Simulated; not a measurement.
# AlN (triplet): PBE, r2SCAN, PBE0, B3LYP, wB97M-V, B2PLYP over vertical spin and charge gaps, cc-pVDZ

Aim: run AlN (triplet) with these functionals over vertical spin and charge gaps, and hold them against the top wave-function level at the same points.

Method: cc-pVDZ, all electrons in the functionals, frozen cores in the correlation of double hybrids and RPA; program: unnamed code, Gaussian basis.

The runs, in order: PBE, r2SCAN, PBE0, B3LYP, wB97M-V, B2PLYP, at charge 0, triplet; charge 0, singlet; charge 0, quintet; charge 1, doublet; charge 1, quartet.

6 further runs of the same task are left out: 6 set aside as unsound or not needed.

### Step 1. The geometry

The geometry is a PBE0/def2-TZVP stationary point (not a proven minimum).

2 atoms, charge 0, spin multiplicity 3.

Atoms are counted from 1 here; the program's logs count them from 0.

Bond lengths: Al1–N2 1.789 Å.

No dispersion term is added; wB97M-V holds VV10 nonlocal correlation. B3LYP takes the VWN-RPA correlation.

The geometry shown and the zero of energy belong to the point charge 0, triplet. The yardstick, FCI, and other wave-function levels (R restricted, U unrestricted, valence and pair active spaces) come from earlier runs.

### Step 2. PBE, charge 0, triplet

Input file in.yaml:

```yaml
crystal:
  periodic: [false, false, false]
  atoms:
    - {symbol: Al, position_ang: [0.000000, 0.000000, 0.000000]}
    - {symbol: N, position_ang: [0.000000, 0.000000, 1.789283]}
basis:
  gaussian: {orbitals: cc-pVDZ}
magnetization: {spin_polarized: true, initial_magnetization: 2}
hamiltonian: {xc: {name: PBE}}
output: {orbitals: {seedname: orbitals}}
```

Command:

```
> dft run in.yaml --threads 1 --pin off --events-out ev --progress --plain --max-ram 3968MiB --backend cpu
```

The log of the run, cut to the lines that bear on the results:

```text
Functional definition: PBE
  name "PBE"
  cite "Perdew, Burke & Ernzerhof, Phys. Rev. Lett. 77, 3865 (1996) doi:10.1103/PhysRevLett.77.3865"
  parent pbe
[...]
318 factors; integrals over basis functions are off by at most 3.7e-4 eV
[...]
mean field -8077.51884565 eV, -296.8433424386 hartree, gradient 1.8e-5 eV, S^2 2.015105; 6 other end points of the search recorded, 0 dependent functions left out
reference -8077.51887342 eV, -296.8433434593 hartree; 11, 9 occupied and 21, 23 virtual orbitals, 318 factors
Total energy: -8077.51887342 eV, -296.8433434593 hartree
```

Run time: 1.1 s. Hardware: 1 thread of AMD EPYC 7R13, shared host.

From the report: ⟨S²⟩ of the determinant 2.015 (pure triplet: 2.00).

### Step 3. PBE, charge 0, singlet

in.yaml, as its differences from that of step 2:

```diff
@@ -7,3 +7,3 @@
   gaussian: {orbitals: cc-pVDZ}
-magnetization: {spin_polarized: true, initial_magnetization: 2}
+magnetization: {spin_polarized: true, initial_magnetization: 0}
 hamiltonian: {xc: {name: PBE}}
```

Same command.

The log of the run, cut to the lines that bear on the results:

```text
Functional definition: PBE
  name "PBE"
  cite "Perdew, Burke & Ernzerhof, Phys. Rev. Lett. 77, 3865 (1996) doi:10.1103/PhysRevLett.77.3865"
  parent pbe
[...]
318 factors; integrals over basis functions are off by at most 3.7e-4 eV
[...]
mean field -8077.23650411 eV, -296.8329665784 hartree, gradient 5.4e-6 eV, S^2 1.011289; 17 other end points of the search recorded, 0 dependent functions left out
reference -8077.23653195 eV, -296.8329676016 hartree; 10, 10 occupied and 22, 22 virtual orbitals, 318 factors
Total energy: -8077.23653195 eV, -296.8329676016 hartree
```

Run time: 4.2 s. Hardware: 1 thread of AMD EPYC 7R13, shared host.

From the report: ⟨S²⟩ of the determinant 1.011 (pure singlet: 0.00). The determinant is far from a pure spin state, so its energy mixes those of several spin states (harmless only where they are near-degenerate, as at dissociation).

From charge 0, triplet: +6.5 kcal/mol.

### Step 4. PBE, charge 0, quintet

in.yaml, as its differences from that of step 3:

```diff
@@ -7,3 +7,3 @@
   gaussian: {orbitals: cc-pVDZ}
-magnetization: {spin_polarized: true, initial_magnetization: 0}
+magnetization: {spin_polarized: true, initial_magnetization: 4}
 hamiltonian: {xc: {name: PBE}}
```

Same command.

The log of the run, cut to the lines that bear on the results:

```text
Functional definition: PBE
  name "PBE"
  cite "Perdew, Burke & Ernzerhof, Phys. Rev. Lett. 77, 3865 (1996) doi:10.1103/PhysRevLett.77.3865"
  parent pbe
[...]
318 factors; integrals over basis functions are off by at most 3.7e-4 eV
[...]
mean field -8074.71258118 eV, -296.7402141215 hartree, gradient 5.5e-5 eV, S^2 6.003881; 1 other end points of the search recorded, 0 dependent functions left out
reference -8074.71261376 eV, -296.7402153187 hartree; 12, 8 occupied and 20, 24 virtual orbitals, 318 factors
Total energy: -8074.71261376 eV, -296.7402153187 hartree
```

It took 0.61 s on 1 thread of AMD EPYC 7R13, shared host.

From the report: ⟨S²⟩ of the determinant 6.004 (pure quintet: 6.00).

From charge 0, triplet: +64.7 kcal/mol.

### Step 5. PBE, charge 1, doublet

in.yaml, as its differences from that of step 4:

```diff
@@ -7,3 +7,4 @@
   gaussian: {orbitals: cc-pVDZ}
-magnetization: {spin_polarized: true, initial_magnetization: 4}
+total_charge: 1
+magnetization: {spin_polarized: true, initial_magnetization: 1}
 hamiltonian: {xc: {name: PBE}}
```

Same command.

The log of the run, cut to the lines that bear on the results:

```text
Functional definition: PBE
  name "PBE"
  cite "Perdew, Burke & Ernzerhof, Phys. Rev. Lett. 77, 3865 (1996) doi:10.1103/PhysRevLett.77.3865"
  parent pbe
[...]
318 factors; integrals over basis functions are off by at most 3.7e-4 eV
[...]
mean field -8068.45437598 eV, -296.5102293226 hartree, gradient 8.2e-7 eV, S^2 1.755874; 6 other end points of the search recorded, 0 dependent functions left out
reference -8068.45440416 eV, -296.5102303581 hartree; 10, 9 occupied and 22, 23 virtual orbitals, 318 factors
Total energy: -8068.45440416 eV, -296.5102303581 hartree
```

Run time: 2.1 s. Hardware: 1 thread of AMD EPYC 7R13, shared host.

From the report: ⟨S²⟩ of the determinant 1.756 (pure doublet: 0.75). The determinant is far from a pure spin state, so its energy mixes those of several spin states (harmless only where they are near-degenerate, as at dissociation).

From charge 0, triplet: +209.0 kcal/mol.

### Step 6. PBE, charge 1, quartet

in.yaml, as its differences from that of step 5:

```diff
@@ -8,3 +8,3 @@
 total_charge: 1
-magnetization: {spin_polarized: true, initial_magnetization: 1}
+magnetization: {spin_polarized: true, initial_magnetization: 3}
 hamiltonian: {xc: {name: PBE}}
```

Same command.

The log of the run, cut to the lines that bear on the results:

```text
Functional definition: PBE
  name "PBE"
  cite "Perdew, Burke & Ernzerhof, Phys. Rev. Lett. 77, 3865 (1996) doi:10.1103/PhysRevLett.77.3865"
  parent pbe
[...]
318 factors; integrals over basis functions are off by at most 3.7e-4 eV
[...]
mean field -8068.81705546 eV, -296.5235575475 hartree, gradient 3.7e-5 eV, S^2 3.754794; 0 other end points of the search recorded, 0 dependent functions left out
reference -8068.81708563 eV, -296.5235586562 hartree; 11, 8 occupied and 21, 24 virtual orbitals, 318 factors
Total energy: -8068.81708563 eV, -296.5235586562 hartree
```

It took 0.49 s on 1 thread of AMD EPYC 7R13, shared host.

From the report: ⟨S²⟩ of the determinant 3.755 (pure quartet: 3.75).

From charge 0, triplet: +200.7 kcal/mol.

### Step 7. r2SCAN, charge 0, triplet

Input file in.yaml:

```yaml
crystal:
  periodic: [false, false, false]
  atoms:
    - {symbol: Al, position_ang: [0.000000, 0.000000, 0.000000]}
    - {symbol: N, position_ang: [0.000000, 0.000000, 1.789283]}
basis:
  gaussian: {orbitals: cc-pVDZ}
magnetization: {spin_polarized: true, initial_magnetization: 2}
hamiltonian: {xc: {name: r2SCAN}}
output: {forces: true}
```

The command is unchanged.

The log of the run, cut to the lines that bear on the results:

```text
Functional definition: r2SCAN
  name "r2SCAN"
  cite "Furness, Kaplan, Ning, Perdew & Sun, J. Phys. Chem. Lett. 11, 8208 (2020) doi:10.1021/acs.jpclett.0c02405"
  cite "Furness, Kaplan, Ning, Perdew & Sun, J. Phys. Chem. Lett. 11, 9248 (2020) doi:10.1021/acs.jpclett.0c03077"
  parent r2scan
[...]
318 factors; integrals over basis functions are off by at most 3.7e-4 eV
[...]
mean field -8081.33832656 eV, -296.9837057731 hartree, gradient 6.1e-6 eV, S^2 2.040231; 6 other end points of the search recorded, 0 dependent functions left out
[...]
reference -8081.33833806 eV, -296.9837061957 hartree; 11, 9 occupied and 21, 23 virtual orbitals, 318 factors
Total energy: -8081.33833806 eV, -296.9837061957 hartree
Atom 0 at     0.000000     0.000000     0.000000 Å, force    -0.000000     0.000000    -0.482389 eV/Å
Atom 1 at     0.000000     0.000000     1.789283 Å, force     0.000000    -0.000000     0.482389 eV/Å
Dipole moment:    -0.000000     0.000000    -0.493589 e Å
```

Wall time 2.9 s (1 thread of AMD EPYC 7R13, shared host).

From the report: ⟨S²⟩ of the determinant 2.040 (pure triplet: 2.00).

### Step 8. r2SCAN, charge 0, singlet

in.yaml, as its differences from that of step 7:

```diff
@@ -7,3 +7,3 @@
   gaussian: {orbitals: cc-pVDZ}
-magnetization: {spin_polarized: true, initial_magnetization: 2}
+magnetization: {spin_polarized: true, initial_magnetization: 0}
 hamiltonian: {xc: {name: r2SCAN}}
```

Same command.

The log of the run, cut to the lines that bear on the results:

```text
Functional definition: r2SCAN
  name "r2SCAN"
  cite "Furness, Kaplan, Ning, Perdew & Sun, J. Phys. Chem. Lett. 11, 8208 (2020) doi:10.1021/acs.jpclett.0c02405"
  cite "Furness, Kaplan, Ning, Perdew & Sun, J. Phys. Chem. Lett. 11, 9248 (2020) doi:10.1021/acs.jpclett.0c03077"
  parent r2scan
[...]
318 factors; integrals over basis functions are off by at most 3.7e-4 eV
[...]
mean field -8081.05855678 eV, -296.9734244235 hartree, gradient 4.3e-6 eV, S^2 1.020669; 17 other end points of the search recorded, 0 dependent functions left out
[...]
reference -8081.05856846 eV, -296.9734248528 hartree; 10, 10 occupied and 22, 22 virtual orbitals, 318 factors
Total energy: -8081.05856846 eV, -296.9734248528 hartree
Atom 0 at     0.000000     0.000000     0.000000 Å, force     0.000000     0.000000    -0.127935 eV/Å
Atom 1 at     0.000000     0.000000     1.789283 Å, force    -0.000000    -0.000000     0.127935 eV/Å
Dipole moment:    -0.000000     0.000000    -0.587983 e Å
```

Run time: 8 s. Hardware: 1 thread of AMD EPYC 7R13, shared host.

From the report: ⟨S²⟩ of the determinant 1.021 (pure singlet: 0.00). The determinant is far from a pure spin state, so its energy mixes those of several spin states (harmless only where they are near-degenerate, as at dissociation).

From charge 0, triplet: +6.5 kcal/mol.

### Step 9. r2SCAN, charge 0, quintet

in.yaml, as its differences from that of step 8:

```diff
@@ -7,4 +7,3 @@
   gaussian: {orbitals: cc-pVDZ}
-magnetization: {spin_polarized: true, initial_magnetization: 0}
+magnetization: {spin_polarized: true, initial_magnetization: 4}
 hamiltonian: {xc: {name: r2SCAN}}
-output: {forces: true}
```

Same command.

The log of the run, cut to the lines that bear on the results:

```text
Functional definition: r2SCAN
  name "r2SCAN"
  cite "Furness, Kaplan, Ning, Perdew & Sun, J. Phys. Chem. Lett. 11, 8208 (2020) doi:10.1021/acs.jpclett.0c02405"
  cite "Furness, Kaplan, Ning, Perdew & Sun, J. Phys. Chem. Lett. 11, 9248 (2020) doi:10.1021/acs.jpclett.0c03077"
  parent r2scan
[...]
318 factors; integrals over basis functions are off by at most 3.7e-4 eV
[...]
mean field -8078.77423706 eV, -296.8894772221 hartree, gradient 1.8e-5 eV, S^2 6.009022; 2 other end points of the search recorded, 0 dependent functions left out
reference -8078.77424943 eV, -296.8894776766 hartree; 12, 8 occupied and 20, 24 virtual orbitals, 318 factors
Total energy: -8078.77424943 eV, -296.8894776766 hartree
```

Run time: 1.4 s. Hardware: 1 thread of AMD EPYC 7R13, shared host.

From the report: ⟨S²⟩ of the determinant 6.009 (pure quintet: 6.00).

From charge 0, triplet: +59.1 kcal/mol.

### Step 10. r2SCAN, charge 1, doublet

in.yaml, as its differences from that of step 9:

```diff
@@ -7,3 +7,5 @@
   gaussian: {orbitals: cc-pVDZ}
-magnetization: {spin_polarized: true, initial_magnetization: 4}
+total_charge: 1
+magnetization: {spin_polarized: true, initial_magnetization: 1}
 hamiltonian: {xc: {name: r2SCAN}}
+output: {forces: true}
```

Launched as before.

The log of the run, cut to the lines that bear on the results:

```text
Functional definition: r2SCAN
  name "r2SCAN"
  cite "Furness, Kaplan, Ning, Perdew & Sun, J. Phys. Chem. Lett. 11, 8208 (2020) doi:10.1021/acs.jpclett.0c02405"
  cite "Furness, Kaplan, Ning, Perdew & Sun, J. Phys. Chem. Lett. 11, 9248 (2020) doi:10.1021/acs.jpclett.0c03077"
  parent r2scan
[...]
318 factors; integrals over basis functions are off by at most 3.7e-4 eV
[...]
mean field -8072.40318123 eV, -296.6553452388 hartree, gradient 7.5e-7 eV, S^2 1.761509; 7 other end points of the search recorded, 0 dependent functions left out
[...]
reference -8072.40319327 eV, -296.6553456812 hartree; 10, 9 occupied and 22, 23 virtual orbitals, 318 factors
Total energy: -8072.40319327 eV, -296.6553456812 hartree
Atom 0 at     0.000000     0.000000     0.000000 Å, force    -0.000000    -0.000000    -2.922523 eV/Å
Atom 1 at     0.000000     0.000000     1.789283 Å, force     0.000000    -0.000000     2.922523 eV/Å
Dipole moment:    -0.000000     0.000000    -0.731468 e Å
```

It took 5.5 s on 1 thread of AMD EPYC 7R13, shared host.

From the report: ⟨S²⟩ of the determinant 1.762 (pure doublet: 0.75). The determinant is far from a pure spin state, so its energy mixes those of several spin states (harmless only where they are near-degenerate, as at dissociation).

From charge 0, triplet: +206.0 kcal/mol.

### Step 11. r2SCAN, charge 1, quartet

in.yaml, as its differences from that of step 10:

```diff
@@ -8,4 +8,3 @@
 total_charge: 1
-magnetization: {spin_polarized: true, initial_magnetization: 1}
+magnetization: {spin_polarized: true, initial_magnetization: 3}
 hamiltonian: {xc: {name: r2SCAN}}
-output: {forces: true}
```

Same command.

The log of the run, cut to the lines that bear on the results:

```text
Functional definition: r2SCAN
  name "r2SCAN"
  cite "Furness, Kaplan, Ning, Perdew & Sun, J. Phys. Chem. Lett. 11, 8208 (2020) doi:10.1021/acs.jpclett.0c02405"
  cite "Furness, Kaplan, Ning, Perdew & Sun, J. Phys. Chem. Lett. 11, 9248 (2020) doi:10.1021/acs.jpclett.0c03077"
  parent r2scan
[...]
318 factors; integrals over basis functions are off by at most 3.7e-4 eV
[...]
mean field -8072.77508423 eV, -296.6690124219 hartree, gradient 4.1e-5 eV, S^2 3.762278; 1 other end points of the search recorded, 0 dependent functions left out
reference -8072.77509526 eV, -296.6690128275 hartree; 11, 8 occupied and 21, 24 virtual orbitals, 318 factors
Total energy: -8072.77509526 eV, -296.6690128275 hartree
```

It took 0.97 s on 1 thread of AMD EPYC 7R13, shared host.

From the report: ⟨S²⟩ of the determinant 3.762 (pure quartet: 3.75).

From charge 0, triplet: +197.5 kcal/mol.

### Step 12. PBE0, charge 0, triplet

Input file in.yaml:

```yaml
crystal:
  periodic: [false, false, false]
  atoms:
    - {symbol: Al, position_ang: [0.000000, 0.000000, 0.000000]}
    - {symbol: N, position_ang: [0.000000, 0.000000, 1.789283]}
basis:
  gaussian: {orbitals: cc-pVDZ}
magnetization: {spin_polarized: true, initial_magnetization: 2}
hamiltonian: {xc: {name: PBE0}}
output: {forces: true, orbitals: {seedname: orbitals}}
```

Same command.

The log of the run, cut to the lines that bear on the results:

```text
Functional definition: PBE0
  name "PBE0"
  cite "Adamo & Barone, J. Chem. Phys. 110, 6158 (1999) doi:10.1063/1.478522"
  cite "Perdew, Burke & Ernzerhof, Phys. Rev. Lett. 77, 3865 (1996) doi:10.1103/PhysRevLett.77.3865"
  parent pbe
[...]
318 factors; integrals over basis functions are off by at most 3.7e-4 eV
[...]
mean field -8078.00871314 eV, -296.8613447371 hartree, gradient 4.6e-6 eV, S^2 2.028673; 1 other end points of the search recorded, 0 dependent functions left out
[...]
reference -8078.00873389 eV, -296.8613454994 hartree; 11, 9 occupied and 21, 23 virtual orbitals, 318 factors
Total energy: -8078.00873389 eV, -296.8613454994 hartree
Atom 0 at     0.000000     0.000000     0.000000 Å, force    -0.000000     0.000000    -0.596457 eV/Å
Atom 1 at     0.000000     0.000000     1.789283 Å, force     0.000000    -0.000000     0.596457 eV/Å
Dipole moment:    -0.000000     0.000000    -0.473615 e Å
```

It took 0.94 s on 1 thread of AMD EPYC 7R13, shared host.

From the report: ⟨S²⟩ of the determinant 2.029 (pure triplet: 2.00).

Orbitals, density, ELF and potential are computed afterwards from the orbital file.

Frontier orbitals at PBE0/cc-pVDZ (alpha spin), with the share of their density that lies nearest to each atom:

```
orbital  energy (eV)            lies on
   HOMO        -7.14  Al1 76 %; N2 24 %
   LUMO        -1.45  Al1 85 %; N2 15 %
```

ELF in a plane through or near 2 of the atoms.

Values, 10 rows by 14 columns:
```
0.00 0.00 0.01 0.03 0.05 0.04 0.01 0.00 0.00 0.00 0.00 0.00 0.00 0.00
0.00 0.03 0.31 0.60 0.63 0.39 0.07 0.02 0.01 0.01 0.00 0.00 0.00 0.00
0.02 0.25 0.85 0.95 0.89 0.64 0.18 0.08 0.09 0.11 0.07 0.02 0.00 0.00
0.15 0.78 0.99 0.99 0.71 0.26 0.24 0.33 0.50 0.56 0.42 0.18 0.01 0.00
0.40 0.94 1.00 0.97 0.18 0.76 0.18 0.56 0.58 0.62 0.78 0.44 0.04 0.00
0.46 0.96 1.00 0.93 0.35 0.61 0.42 0.56 0.36 0.42 0.82 0.50 0.05 0.00
0.28 0.89 1.00 0.99 0.24 0.15 0.12 0.48 0.68 0.73 0.64 0.32 0.02 0.00
0.06 0.54 0.97 0.99 0.91 0.64 0.27 0.19 0.25 0.30 0.20 0.07 0.00 0.00
0.01 0.14 0.70 0.89 0.84 0.57 0.14 0.05 0.05 0.06 0.03 0.01 0.00 0.00
0.00 0.00 0.06 0.18 0.27 0.17 0.03 0.01 0.00 0.00 0.00 0.00 0.00 0.00
```
The map spans 7.0 Å across and 5.2 Å up, centred on the molecule. Atoms in the plane (x, y in Å): Al1 (-0.9, 0.0), N2 (0.9, 0.0).

On the surface of density 0.002 e/bohr³ the electrostatic potential runs from -1.34 V near N2 to 1.86 V near Al1.

The spin density lies nearest to N2 79 %; Al1 21 %.

### Step 13. PBE0, charge 0, singlet

in.yaml, as its differences from that of step 12:

```diff
@@ -7,3 +7,3 @@
   gaussian: {orbitals: cc-pVDZ}
-magnetization: {spin_polarized: true, initial_magnetization: 2}
+magnetization: {spin_polarized: true, initial_magnetization: 0}
 hamiltonian: {xc: {name: PBE0}}
```

Same command.

The log of the run, cut to the lines that bear on the results:

```text
Functional definition: PBE0
  name "PBE0"
  cite "Adamo & Barone, J. Chem. Phys. 110, 6158 (1999) doi:10.1063/1.478522"
  cite "Perdew, Burke & Ernzerhof, Phys. Rev. Lett. 77, 3865 (1996) doi:10.1103/PhysRevLett.77.3865"
  parent pbe
[...]
318 factors; integrals over basis functions are off by at most 3.7e-4 eV
[...]
mean field -8077.66803016 eV, -296.8488248682 hartree, gradient 1.4e-7 eV, S^2 1.017821; 9 other end points of the search recorded, 0 dependent functions left out
[...]
reference -8077.66805107 eV, -296.8488256367 hartree; 10, 10 occupied and 22, 22 virtual orbitals, 318 factors
Total energy: -8077.66805107 eV, -296.8488256367 hartree
Atom 0 at     0.000000     0.000000     0.000000 Å, force    -0.000000    -0.000000    -0.193895 eV/Å
Atom 1 at     0.000000     0.000000     1.789283 Å, force     0.000000     0.000000     0.193895 eV/Å
Dipole moment:     0.000000     0.000000    -0.583235 e Å
```

It took 3.5 s on 1 thread of AMD EPYC 7R13, shared host.

From the report: ⟨S²⟩ of the determinant 1.018 (pure singlet: 0.00). The determinant is far from a pure spin state, so its energy mixes those of several spin states (harmless only where they are near-degenerate, as at dissociation).

From charge 0, triplet: +7.9 kcal/mol.

### Step 14. PBE0, charge 0, quintet

Input file in.yaml:

```yaml
crystal:
  periodic: [false, false, false]
  atoms:
    - {symbol: Al, position_ang: [0.000000, 0.000000, 0.000000]}
    - {symbol: N, position_ang: [0.000000, 0.000000, 1.789283]}
basis:
  gaussian: {orbitals: cc-pVDZ}
magnetization: {spin_polarized: true, initial_magnetization: 4}
hamiltonian: {xc: {name: PBE0}}
output: {orbitals: {seedname: orbitals}}
```

Same command.

The log of the run, cut to the lines that bear on the results:

```text
Functional definition: PBE0
  name "PBE0"
  cite "Adamo & Barone, J. Chem. Phys. 110, 6158 (1999) doi:10.1063/1.478522"
  cite "Perdew, Burke & Ernzerhof, Phys. Rev. Lett. 77, 3865 (1996) doi:10.1103/PhysRevLett.77.3865"
  parent pbe
[...]
318 factors; integrals over basis functions are off by at most 3.7e-4 eV
[...]
mean field -8075.49186341 eV, -296.7688522155 hartree, gradient 1.2e-5 eV, S^2 6.006662; 2 other end points of the search recorded, 0 dependent functions left out
reference -8075.49188795 eV, -296.7688531171 hartree; 12, 8 occupied and 20, 24 virtual orbitals, 318 factors
Total energy: -8075.49188795 eV, -296.7688531171 hartree
```

It took 0.76 s on 1 thread of AMD EPYC 7R13, shared host.

From the report: ⟨S²⟩ of the determinant 6.007 (pure quintet: 6.00).

From charge 0, triplet: +58.0 kcal/mol.

Orbitals, density, ELF and potential are computed afterwards from the orbital file.

Frontier orbitals at PBE0/cc-pVDZ (alpha spin), with the share of their density that lies nearest to each atom:

```
orbital  energy (eV)            lies on
 HOMO-1        -7.84  Al1 73 %; N2 27 %
   HOMO        -3.77  Al1 86 %; N2 14 %
   LUMO        -1.95  Al1 86 %; N2 14 %
```

ELF in a plane through or near 2 of the atoms.

Ten even steps from '0' (0.00) to '9' (0.99):
```
0000245788876431000000000000
0002578999987320000000000000
0014799999986210000000000000
0136899999986210000000000000
0137999999985210000100000000
0237999999985211133332100000
0136899985444333566765410000
0124788720001457788887630000
0013566215761478657998741000
0012454137774478314898751000
0012454037674478424898752000
0013566226761478656998741000
0124788621111456778887630000
0136899985544333566765410000
0237999999985211123332100000
0137999999985210000000000000
0136899999986210000000000000
0014799999986210000000000000
0002578999987320000000000000
0000246788876431000000000000
```
The map spans 7.0 Å across and 5.2 Å up, centred on the molecule. Atoms in the plane (x, y in Å): Al1 (-0.9, 0.0), N2 (0.9, 0.0).

On the surface of density 0.002 e/bohr³ the electrostatic potential runs from -0.89 V near N2 to 2.56 V near Al1.

The spin density lies nearest to N2 58 %; Al1 42 %.

(Part 1 of 3 ends here.)
